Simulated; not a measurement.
# C2H4FNO: a spread of methods and bases, part 2 of 2

Gaussian basis; the settings change from run to run.

### 7 B97/def2-TZVPP

Options: a point charge of 2.00 e beside it.

Contents of in.yaml:

```yaml
crystal:
  periodic: [false, false, false]
  atoms:
    - {symbol: O, position_ang: [-1.988649, 0.026030, 1.052273]}
    - {symbol: C, position_ang: [-0.702588, -0.101351, 0.713032]}
    - {symbol: N, position_ang: [-0.284359, 0.185743, -0.436152]}
    - {symbol: C, position_ang: [1.079004, 0.042107, -0.767926]}
    - {symbol: F, position_ang: [1.873296, -0.430974, 0.269837]}
    - {symbol: H, position_ang: [-2.457344, 0.357828, 0.273709]}
    - {symbol: H, position_ang: [-0.100553, -0.472785, 1.540115]}
    - {symbol: H, position_ang: [1.181868, -0.665607, -1.596427]}
    - {symbol: H, position_ang: [1.487923, 1.012708, -1.065559]}
basis:
  gaussian: {orbitals: def2-TZVPP, point_charges: [{charge: 2.00, position_ang: [5.932, -0.981, 0.483]}]}
hamiltonian: {xc: {name: B97}}
output: {forces: true}
```

Run with:

```console
$ dft run in.yaml --threads 2 --pin off --events-out ev --progress --plain --max-ram 4352MiB
```

The program printed, cut to the lines that bear on the results:

```text
Functional definition: B97
  name "B97"
  cite "Becke, J. Chem. Phys. 107, 8554 (1997) doi:10.1063/1.475007"
[...]
      + integral(e_c_pw_opposite_spin*poly(b97_u_opposite, cos0, cos1, cos2))
1058 factors; their error is unknown
[...]
mean field -8393.86512742 eV, -308.4688538665 hartree, gradient 1.6e-5 eV, S^2 0.000000; 0 other end points of the search recorded, 0 dependent functions left out
[...]
reference -8393.86514852 eV, -308.4688546419 hartree; 20, 20 occupied and 191, 191 virtual orbitals, 1058 factors
Total energy: -8393.86514852 eV, -308.4688546419 hartree
Atom 0 at    -1.988649     0.026030     1.052273 Å, force     0.374261    -0.050982    -0.045751 eV/Å
Atom 1 at    -0.702588    -0.101351     0.713032 Å, force    -0.725982    -0.073373     0.645025 eV/Å
Atom 2 at    -0.284359     0.185743    -0.436152 Å, force     0.621654     0.096888    -0.627285 eV/Å
Atom 3 at     1.079004     0.042107    -0.767926 Å, force    -1.243358     0.516138    -1.013656 eV/Å
Atom 4 at     1.873296    -0.430974     0.269837 Å, force     1.432750    -0.528546     0.953519 eV/Å
Atom 5 at    -2.457344     0.357828     0.273709 Å, force    -0.184014     0.022999     0.023941 eV/Å
Atom 6 at    -0.100553    -0.472785     1.540115 Å, force    -0.070738    -0.008030     0.052383 eV/Å
Atom 7 at     1.181868    -0.665607    -1.596427 Å, force     0.030132    -0.071527    -0.020047 eV/Å
Atom 8 at     1.487923     1.012708    -1.065559 Å, force     0.052069     0.070525     0.014600 eV/Å
Dipole moment:    -0.487412     0.130739    -0.168363 e Å
```

Run time: 7.5 s. Hardware: 2 threads of Arm Neoverse V1, shared host; peak memory 0.46 GiB.

Largest force 1.800 eV/Å, dipole 2.56 D.

### 8 CAM-B3LYP/pcseg-2

Options: coordinates scaled by 1.12, the search for lower states set to off.

Contents of in.yaml:

```yaml
crystal:
  periodic: [false, false, false]
  atoms:
    - {symbol: O, position_ang: [-2.227287, 0.029154, 1.178545]}
    - {symbol: C, position_ang: [-0.786898, -0.113513, 0.798596]}
    - {symbol: N, position_ang: [-0.318482, 0.208033, -0.488490]}
    - {symbol: C, position_ang: [1.208484, 0.047160, -0.860077]}
    - {symbol: F, position_ang: [2.098091, -0.482691, 0.302217]}
    - {symbol: H, position_ang: [-2.752225, 0.400767, 0.306554]}
    - {symbol: H, position_ang: [-0.112619, -0.529519, 1.724929]}
    - {symbol: H, position_ang: [1.323693, -0.745480, -1.787999]}
    - {symbol: H, position_ang: [1.666474, 1.134233, -1.193427]}
basis:
  gaussian: {orbitals: pcseg-2}
hamiltonian: {xc: {name: CAM-B3LYP}}
scf: {lower_state_search: off}
output: {forces: true}
```

The command is unchanged.

The program printed, cut to the lines that bear on the results:

```text
Functional definition: CAM-B3LYP
  name "CAM-B3LYP"
  cite "Yanai, Tew & Handy, Chem. Phys. Lett. 393, 51 (2004) doi:10.1016/j.cplett.2004.06.011"
  cite "Iikura, Tsuneda, Yanai & Hirao, J. Chem. Phys. 115, 3540 (2001) doi:10.1063/1.1383587"
  cite "Becke, Phys. Rev. A 38, 3098 (1988) doi:10.1103/PhysRevA.38.3098"
  cite "Lee, Yang & Parr, Phys. Rev. B 37, 785 (1988) doi:10.1103/PhysRevB.37.785"
  cite "Vosko, Wilk & Nusair, Can. J. Phys. 58, 1200 (1980) doi:10.1139/p80-159"
[...]
  # Exact exchange under (alpha + beta erf(omega r))/r, Becke's under what is left of 1/r.
[...]
989 factors; their error is unknown
261 factors; integrals over basis functions are off by at most 1.8e-5 eV
[...]
mean field -8390.18116556 eV, -308.3334707652 hartree, gradient 3.3e-6 eV, S^2 0.000000; 0 other end points of the search recorded, 0 dependent functions left out
[...]
Atom 0 at    -2.227287     0.029154     1.178545 Å, force     2.674227     0.909138    -4.417472 eV/Å
Atom 1 at    -0.786898    -0.113513     0.798596 Å, force     0.760127     0.868163    -3.184114 eV/Å
Atom 2 at    -0.318482     0.208033    -0.488490 Å, force     0.426079    -1.839892     5.575376 eV/Å
Atom 3 at     1.208484     0.047160    -0.860077 Å, force    -0.190415    -0.065890     0.317232 eV/Å
Atom 4 at     2.098091    -0.482691     0.302217 Å, force    -2.246748     1.290423    -2.784610 eV/Å
Atom 5 at    -2.752225     0.400767     0.306554 Å, force     2.223294    -1.382220     3.087057 eV/Å
Atom 6 at    -0.112619    -0.529519     1.724929 Å, force    -1.974730     1.164315    -2.541706 eV/Å
Atom 7 at     1.323693    -0.745480    -1.787999 Å, force    -0.385385     1.998010     2.755400 eV/Å
Atom 8 at     1.666474     1.134233    -1.193427 Å, force    -1.286449    -2.942047     1.192837 eV/Å
Dipole moment:    -0.138025     0.111611    -0.273141 e Å
Checks for a lower state left out: stability, starts, cluster_reference, orbital_swaps, neighbouring_geometries, increment
```

Run time: 3.7 s. Hardware: 2 threads of Arm Neoverse V1, shared host; peak memory 0.42 GiB.

Largest force 5.887 eV/Å, dipole 1.56 D.

### 9 SPW92/aug-cc-pVTZ

This run has multiplicity 3, density fitting with def2-universal-jkfit, high accuracy.

Contents of in.yaml:

```yaml
crystal:
  periodic: [false, false, false]
  atoms:
    - {symbol: O, position_ang: [-1.988649, 0.026030, 1.052273]}
    - {symbol: C, position_ang: [-0.702588, -0.101351, 0.713032]}
    - {symbol: N, position_ang: [-0.284359, 0.185743, -0.436152]}
    - {symbol: C, position_ang: [1.079004, 0.042107, -0.767926]}
    - {symbol: F, position_ang: [1.873296, -0.430974, 0.269837]}
    - {symbol: H, position_ang: [-2.457344, 0.357828, 0.273709]}
    - {symbol: H, position_ang: [-0.100553, -0.472785, 1.540115]}
    - {symbol: H, position_ang: [1.181868, -0.665607, -1.596427]}
    - {symbol: H, position_ang: [1.487923, 1.012708, -1.065559]}
basis:
  gaussian: {orbitals: aug-cc-pVTZ, fitting: {mean_field: def2-universal-jkfit}}
magnetization: {spin_polarized: true, initial_magnetization: 2}
hamiltonian: {xc: {name: SPW92}}
accuracy: high
output: {forces: true}
```

Launched as before.

The program printed, cut to the lines that bear on the results:

```text
Functional definition: SPW92
  name "SPW92"
  cite "Dirac, Proc. Camb. Phil. Soc. 26, 376 (1930) doi:10.1017/S0305004100016108"
  cite "Slater, Phys. Rev. 81, 385 (1951) doi:10.1103/PhysRev.81.385"
  cite "Perdew & Wang, Phys. Rev. B 45, 13244 (1992) doi:10.1103/PhysRevB.45.13244"
[...]
453 factors; integrals over basis functions are off by at most 9.3e-1 eV
[...]
mean field -8327.55210993 eV, -306.0318954225 hartree, gradient 2.0e-8 eV, S^2 2.003571; 6 other end points of the search recorded, 0 dependent functions left out
[...]
reference -8327.55211513 eV, -306.0318956134 hartree; 21, 19 occupied and 301, 303 virtual orbitals, 453 factors
Total energy: -8327.55211513 eV, -306.0318956134 hartree
Atom 0 at    -1.988649     0.026030     1.052273 Å, force    -0.673695     0.134893    -0.037134 eV/Å
Atom 1 at    -0.702588    -0.101351     0.713032 Å, force    -1.078956    -2.756187     9.339699 eV/Å
Atom 2 at    -0.284359     0.185743    -0.436152 Å, force     3.846011     2.241906    -9.310224 eV/Å
Atom 3 at     1.079004     0.042107    -0.767926 Å, force    -2.111389    -0.221136     1.916789 eV/Å
Atom 4 at     1.873296    -0.430974     0.269837 Å, force    -0.014183     0.109191    -0.337064 eV/Å
Atom 5 at    -2.457344     0.357828     0.273709 Å, force    -0.475883     0.293350    -0.652963 eV/Å
Atom 6 at    -0.100553    -0.472785     1.540115 Å, force     0.059154    -0.043867     0.103513 eV/Å
Atom 7 at     1.181868    -0.665607    -1.596427 Å, force     0.130644    -0.393657    -0.674043 eV/Å
Atom 8 at     1.487923     1.012708    -1.065559 Å, force     0.318297     0.635508    -0.348574 eV/Å
Dipole moment:    -0.080884     0.146753    -0.417399 e Å
```

Wall time 18 s (2 threads of Arm Neoverse V1, shared host); peak memory 0.87 GiB.

Largest force 10.320 eV/Å, dipole 2.16 D, ⟨S²⟩ 2.004.

### 10 PBE0/6-31G*

This run has density fitting with def2-universal-jkfit, D4 dispersion.

in.yaml, as its differences from that of step 9:

```diff
@@ -13,6 +13,4 @@
 basis:
-  gaussian: {orbitals: aug-cc-pVTZ, fitting: {mean_field: def2-universal-jkfit}}
-magnetization: {spin_polarized: true, initial_magnetization: 2}
-hamiltonian: {xc: {name: SPW92}}
-accuracy: high
+  gaussian: {orbitals: "6-31G*", fitting: {mean_field: def2-universal-jkfit}}
+hamiltonian: {xc: {name: PBE0}, dispersion: d4}
 output: {forces: true}
```

Launched as before.

The program printed, cut to the lines that bear on the results:

```text
Functional definition: PBE0
  name "PBE0"
  cite "Adamo & Barone, J. Chem. Phys. 110, 6158 (1999) doi:10.1063/1.478522"
  cite "Perdew, Burke & Ernzerhof, Phys. Rev. Lett. 77, 3865 (1996) doi:10.1103/PhysRevLett.77.3865"
  parent pbe
[...]
453 factors; integrals over basis functions are off by at most 5.3e-2 eV
[...]
mean field -8383.41006541 eV, -308.0846374244 hartree, gradient 2.9e-5 eV, S^2 0.000000; 0 other end points of the search recorded, 0 dependent functions left out
[...]
reference -8383.41007945 eV, -308.0846379402 hartree; 20, 20 occupied and 63, 63 virtual orbitals, 453 factors
Total energy: -8383.51921739 eV, -308.0886486857 hartree
Atom 0 at    -1.988649     0.026030     1.052273 Å, force    -0.026722    -0.100629     0.333151 eV/Å
Atom 1 at    -0.702588    -0.101351     0.713032 Å, force     0.006494    -0.088484     0.275550 eV/Å
Atom 2 at    -0.284359     0.185743    -0.436152 Å, force    -0.021116     0.173345    -0.533804 eV/Å
Atom 3 at     1.079004     0.042107    -0.767926 Å, force     0.151991    -0.092112     0.202505 eV/Å
Atom 4 at     1.873296    -0.430974     0.269837 Å, force    -0.013576    -0.009013     0.036161 eV/Å
Atom 5 at    -2.457344     0.357828     0.273709 Å, force    -0.059463     0.079741    -0.217969 eV/Å
Atom 6 at    -0.100553    -0.472785     1.540115 Å, force    -0.005117    -0.022162     0.073573 eV/Å
Atom 7 at     1.181868    -0.665607    -1.596427 Å, force    -0.022841    -0.007493    -0.096373 eV/Å
Atom 8 at     1.487923     1.012708    -1.065559 Å, force    -0.009650     0.066809    -0.072795 eV/Å
Dipole moment:    -0.106260     0.076549    -0.180609 e Å
```

Run time: 1.1 s. Hardware: 2 threads of Arm Neoverse V1, shared host.

Largest force 0.562 eV/Å, dipole 1.07 D.

### 11 The runs in one table

| level | charge | multiplicity | geometry | functions | energy (eV) | time |
| --- | --- | --- | --- | --- | --- | --- |
| wB97X-V/x2c-TZVPPall | 0 | 1 | relaxed, point charge | 211 | -8399.053 | 9 s |
| PBE0/def2-TZVP | 0 | 3 | relaxed | 179 | -8382.187 | 20 s |
| RPBE/def2-SVPD | 1 | 2 | shaken | 138 | -8377.126 | 7 s |
| BLYP/def2-mTZVP | 1 | 2 | relaxed | 112 | -8384.300 | 5.5 s |
| CAM-B3LYP/def2-mTZVPP | 1 | 2 | scaled, point charge | 130 | -8376.988 | 10 s |
| B97/def2-TZVPP | 0 | 1 | relaxed, point charge | 211 | -8393.865 | 7.5 s |
| CAM-B3LYP/pcseg-2 | 0 | 1 | scaled | 206 | -8390.181 | 3.7 s |
| SPW92/aug-cc-pVTZ | 0 | 3 | relaxed | 322 | -8327.552 | 18 s |
| PBE0/6-31G* | 0 | 1 | relaxed | 83 | -8383.519 | 1.1 s |

### 12 What came out

This closing draws on all 2 parts.

| quantity | value |
| --- | --- |
| runs | 9 |
| quickest | PBE0/6-31G*, 1.1 s |
| slowest | PBE0/def2-TZVP, 20 s |

**Reading.** The runs differ in state or geometry as well as level, so their energies can't be set against each other. Run time spans a factor of 18, from PBE0/6-31G* to PBE0/def2-TZVP. The jobs differ in tasks and options as well as level. At the PBE0-D4/def2-TZVP geometry and in the same state, runs without warnings or point charges leave forces up to 0.56 eV/Å (PBE0/6-31G*), against 5.9 eV/Å where the atoms were moved.
